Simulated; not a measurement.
# BHO (singlet): correlated methods under varied settings at scale of all distances = 1.000, part 2 of 2

Gaussian basis; the settings change from run to run. Earlier steps stand in the parts before.

### Step 7. CCSDT(Q) on RHF/6-31G

in.yaml reads:

```yaml
crystal:
  periodic: [false, false, false]
  atoms:
    - {symbol: B, position_ang: [0.000000, 0.000000, 1.165459]}
    - {symbol: O, position_ang: [0.000000, 0.000000, -0.106612]}
    - {symbol: H, position_ang: [0.000000, 0.000000, -1.058847]}
basis:
  gaussian: {orbitals: 6-31G, fitting: {mean_field: def2-universal-jkfit}, point_charges: [{charge: -0.50, position_ang: [2.947, 0.395, -0.844]}]}
magnetization: {spin_polarized: false}
correlation: {method: ccsdt_q, electrons: outside_noble_gas}
accuracy: high
```

Launch:

```bash
dft run in.yaml --threads 1 --pin off --events-out ev --progress --plain --max-ram 2393MiB
```

Output:

```text
Functional definition: HF
  name "HF"
  cite "Fock, Z. Phys. 61, 126 (1930) doi:10.1007/BF01340294"
  parent pbe
  exchange = exact_x
  correlation = 0
170 factors; integrals over basis functions are off by at most 1.8e-2 eV
mean field evaluation 1: about -2721.5255 eV, gradient 2.5e1 eV
mean field evaluation 2: about -2722.2881 eV, gradient 1.6e1 eV
mean field evaluation 4: about -2722.7465 eV, gradient 2.1e-1 eV
mean field evaluation 8: about -2722.7469 eV, gradient 1.5e-8 eV
mean field -2722.74691316 eV, -100.0591035144 hartree, gradient 1.5e-8 eV, S^2 0.000000; 0 other end points of the search recorded, 0 dependent functions left out
2 core orbitals not correlated: weight in the atoms' cores, before any rotation towards them, 1.000 or more for the frozen orbitals, at most 0.000 for the correlated occupied ones
reference -2722.74691316 eV, -100.0591035144 hartree; 5, 5 occupied and 13, 13 virtual orbitals, 170 factors
second order -4.44501158 eV of doubles, -0.00000000 eV of singles
cycle   1  -4.51564116 eV  change   -7.1e-2 eV  update   9.0e-2
cycle   2  -4.79214989 eV  change   -2.8e-1 eV  update   4.5e-2
cycle   3  -4.96853949 eV  change   -1.8e-1 eV  update   2.4e-2
cycle   4  -4.96016057 eV  change    8.4e-3 eV  update   4.7e-3
cycle   5  -4.95775890 eV  change    2.4e-3 eV  update   2.1e-3
cycle   6  -4.95944937 eV  change   -1.7e-3 eV  update   8.6e-4
cycle   7  -4.95899014 eV  change    4.6e-4 eV  update   3.6e-4
cycle   8  -4.95895656 eV  change    3.4e-5 eV  update   1.2e-4
cycle   9  -4.95906943 eV  change   -1.1e-4 eV  update   4.7e-5
cycle  10  -4.95907752 eV  change   -8.1e-6 eV  update   1.5e-5
cycle  11  -4.95907797 eV  change   -4.5e-7 eV  update   4.9e-6
cycle  12  -4.95907805 eV  change   -7.7e-8 eV  update   1.5e-6
cycle  13  -4.95907709 eV  change    9.6e-7 eV  update   4.2e-7
cycle  14  -4.95907744 eV  change   -3.5e-7 eV  update   1.7e-7
cycle  15  -4.95907763 eV  change   -2.0e-7 eV  update   6.9e-8
cycle  16  -4.95907768 eV  change   -4.4e-8 eV  update   3.3e-8
cycle  17  -4.95907757 eV  change    1.1e-7 eV  update   5.0e-8
cycle  18  -4.95907753 eV  change    3.9e-8 eV  update   2.1e-8
cycle  19  -4.95907753 eV  change    6.1e-9 eV  update   7.5e-9
cycle  20  -4.95907752 eV  change    2.6e-9 eV  update   2.5e-9
cycle  21  -4.95907752 eV  change  -2.7e-10 eV  update  8.7e-10
perturbative correction -0.01731492 eV, -0.0006363117 hartree
Total energy: -2727.72330561 eV, -100.2419825637 hartree
```

Wall time 0.69 s (1 thread of Arm Neoverse V1, shared host).

From the report: correlation -4.9764 eV; T1 0.019; largest double amplitude 0.13.

### Step 8. CASCI(6,4)/6-31G

in.yaml reads:

```yaml
crystal:
  periodic: [false, false, false]
  atoms:
    - {symbol: B, position_ang: [0.000000, 0.000000, 1.165459]}
    - {symbol: O, position_ang: [0.000000, 0.000000, -0.106612]}
    - {symbol: H, position_ang: [0.000000, 0.000000, -1.058847]}
basis:
  gaussian: {orbitals: 6-31G}
correlation: {active_space: {window: {electrons: 6, orbitals: 4}, fixed_orbitals: true, states: [{multiplicity: 1, weights: [0.5, 1, 0.5, 1]}, {multiplicity: 3, weights: [1]}], root: 3}}
```

The command is unchanged.

Output:

```text
Functional definition: HF
  name "HF"
  cite "Fock, Z. Phys. 61, 126 (1930) doi:10.1007/BF01340294"
  parent pbe
  exchange = exact_x
  correlation = 0
386 factors; integrals over basis functions are off by at most 1.1e-7 eV
mean field evaluation 1: about -2721.3504 eV, gradient 2.6e1 eV
mean field evaluation 2: about -2721.3524 eV, gradient 2.6e1 eV
mean field evaluation 4: about -2722.5947 eV, gradient 1.5e0 eV
mean field evaluation 8: about -2722.6055 eV, gradient 4.5e-4 eV
mean field -2722.60550361 eV, -100.0539068092 hartree, gradient 1.8e-6 eV, S^2 0.000000; 0 other end points of the search recorded, 0 dependent functions left out
reference -2722.60550361 eV, -100.0539068092 hartree; 7, 7 occupied and 13, 13 virtual orbitals, 386 factors
state -2722.91132031 eV, -100.0651453659 hartree
state -2715.51135524 eV, -99.7932016653 hartree
state -2710.93782771 eV, -99.6251276286 hartree
state -2709.98362083 eV, -99.5900611728 hartree
state -2719.14384753 eV, -99.9266932947 hartree
WARN: the results are in doubt because the space or a class takes a part of the degenerate orbitals at 4.7134 eV
Total energy: -2709.98362083 eV, -99.5900611728 hartree
In doubt: the space or a class takes a part of the degenerate orbitals at 4.7134 eV
```

Run time: 0.12 s. Hardware: 1 thread of Arm Neoverse V1, shared host.

From the report: 6 determinants; active occupations (of the averaged states) 1.87, 1.83, 1.32, 0.98. The program marks this result as in doubt; its last lines say why.

### Step 9. CASSCF(6,7)/def2-SVP

in.yaml reads:

```yaml
crystal:
  periodic: [false, false, false]
  atoms:
    - {symbol: B, position_ang: [0.000000, 0.000000, 1.165459]}
    - {symbol: O, position_ang: [0.000000, 0.000000, -0.106612]}
    - {symbol: H, position_ang: [0.000000, 0.000000, -1.058847]}
basis:
  gaussian: {orbitals: def2-SVP, point_charges: [{charge: -1.00, position_ang: [4.740, -0.783, 0.525]}]}
correlation: {active_space: {window: {electrons: 6, orbitals: 7}}}
output: {forces: true}
```

Same command.

Output:

```text
Functional definition: HF
  name "HF"
  cite "Fock, Z. Phys. 61, 126 (1930) doi:10.1007/BF01340294"
  parent pbe
  exchange = exact_x
  correlation = 0
329 factors; integrals over basis functions are off by at most 9.2e-4 eV
mean field evaluation 1: about -2720.1755 eV, gradient 2.7e1 eV
mean field evaluation 2: about -2720.1768 eV, gradient 2.7e1 eV
mean field evaluation 4: about -2721.6065 eV, gradient 1.9e0 eV
mean field evaluation 8: about -2721.6222 eV, gradient 7.9e-5 eV
mean field -2721.62215353 eV, -100.0177693605 hartree, gradient 2.9e-6 eV, S^2 0.000000; 0 other end points of the search recorded, 0 dependent functions left out
reference -2721.62215353 eV, -100.0177693605 hartree; 7, 7 occupied and 26, 26 virtual orbitals, 329 factors
state -2724.17628046 eV, -100.1116317940 hartree
2 active orbitals were swapped for others, from the solution at -2723.74264229 eV, -100.0956958850 hartree to that at -2724.17628046 eV, -100.1116317940 hartree; typed "places" are swapped only where nearly empty or full, and so, without "given_window_search", are "orbital_numbers", "shells" and a window whose orbitals a file names under [Active]
the calculation of the forces begins
Total energy: -2724.17628046 eV, -100.1116317940 hartree
Atom 0 at     0.000000     0.000000     1.165459 Å, force    -0.114868     0.018975    -0.002830 eV/Å
Atom 1 at     0.000000     0.000000    -0.106612 Å, force    -0.118967     0.019652     0.183866 eV/Å
Atom 2 at     0.000000     0.000000    -1.058847 Å, force     0.259795    -0.042915    -0.094558 eV/Å
Dipole moment:     0.117103    -0.019344    -0.906765 e Å
```

Wall time 10 s (1 thread of Arm Neoverse V1, shared host).

From the report: 1,225 determinants; active occupations 1.98, 1.98, 1.98, 0.02, 0.02, 0.02, 0.00.

### Step 10. CASCI(4,5)/6-31G

in.yaml reads:

```yaml
crystal:
  periodic: [false, false, false]
  atoms:
    - {symbol: B, position_ang: [0.000000, 0.000000, 1.165459]}
    - {symbol: O, position_ang: [0.000000, 0.000000, -0.106612]}
    - {symbol: H, position_ang: [0.000000, 0.000000, -1.058847]}
basis:
  gaussian: {orbitals: 6-31G}
correlation: {active_space: {window: {electrons: 4, orbitals: 5}, fixed_orbitals: true, states: [{multiplicity: 1, weights: [1, 1]}, {multiplicity: 3, weights: [1]}], root: 1}}
output: {forces: true}
```

The command is unchanged.

Output:

```text
Functional definition: HF
  name "HF"
  cite "Fock, Z. Phys. 61, 126 (1930) doi:10.1007/BF01340294"
  parent pbe
  exchange = exact_x
  correlation = 0
386 factors; integrals over basis functions are off by at most 1.1e-7 eV
mean field evaluation 1: about -2721.3504 eV, gradient 2.6e1 eV
mean field evaluation 2: about -2721.3524 eV, gradient 2.6e1 eV
mean field evaluation 4: about -2722.5947 eV, gradient 1.5e0 eV
mean field evaluation 8: about -2722.6055 eV, gradient 4.5e-4 eV
mean field -2722.60550361 eV, -100.0539068092 hartree, gradient 1.8e-6 eV, S^2 0.000000; 0 other end points of the search recorded, 0 dependent functions left out
reference -2722.60550361 eV, -100.0539068092 hartree; 7, 7 occupied and 13, 13 virtual orbitals, 386 factors
state -2723.15746147 eV, -100.0741908864 hartree
state -2715.61533585 eV, -99.7970228825 hartree
state -2719.33324343 eV, -99.9336534657 hartree
the calculation of the forces begins
WARN: the results are in doubt because the space or a class takes a part of the degenerate orbitals at -16.1344 eV
Total energy: -2715.61533585 eV, -99.7970228825 hartree
Atom 0 at     0.000000     0.000000     1.165459 Å, force    -0.000000    -0.000000     3.526496 eV/Å
Atom 1 at     0.000000     0.000000    -0.106612 Å, force     0.000000     0.000000    -4.763749 eV/Å
Atom 2 at     0.000000     0.000000    -1.058847 Å, force    -0.000000    -0.000000     1.237253 eV/Å
Dipole moment:    -0.000000     0.000000    -0.584785 e Å
In doubt: the space or a class takes a part of the degenerate orbitals at -16.1344 eV
```

Wall time 0.21 s (1 thread of Arm Neoverse V1, shared host).

From the report: 28 determinants; active occupations (of the averaged states) 1.99, 1.31, 0.68, 0.02, 0.00. The program marks this result as in doubt; its last lines say why.

### Step 11. All runs side by side

Where basis and cores are those of an earlier FCI/6-31G run (-2727.5776 eV), and the state is the same kind, the miss against it is given. † marks a result that the program doubts.

```tsv
level	correlated	functions	energy (eV)	from FCI (meV)	time
NEVPT4(SD)(6,5)/6-31G †	outside noble gas	20	-2727.2542	323.4	1.3 s
CISD/6-31G	outside noble gas	20	-2727.1218	455.7	0.72 s
BCCD on UHF/6-31G	all	20	-2727.4722		0.42 s
CCSD(T) on RHF/STO-3G	valence	11	-2688.8153		0.12 s
CCSDT(Q) on RHF/6-31G	outside noble gas	20	-2727.5789	-1.4	3.3 s
CCSDT(Q) on RHF/6-31G (beside a point charge)	outside noble gas	20	-2727.7233		0.69 s
CASCI(6,4)/6-31G (excited root 3 of an average) †		20	-2709.9836		0.12 s
CASSCF(6,7)/def2-SVP (beside a point charge)		33	-2724.1763		10 s
CASCI(4,5)/6-31G (excited root 1 of an average) †		20	-2715.6153		0.21 s
```

### Step 12. Results

This closing draws on all 2 parts.

```
quantity                                               value
    runs                                                   9
quickest                       CCSD(T) on RHF/STO-3G, 0.12 s
 slowest  CASSCF(6,7)/def2-SVP (beside a point charge), 10 s
```

**Reading.** Total energies in different bases, with other cores or another treatment of relativity can't be set against each other. CASSCF(6,7)/def2-SVP (beside a point charge) took 84 times as long as CCSD(T) on RHF/STO-3G; the jobs differ in more than the method. Among the correlated runs with a miss given, it spans -1 to +456 meV.
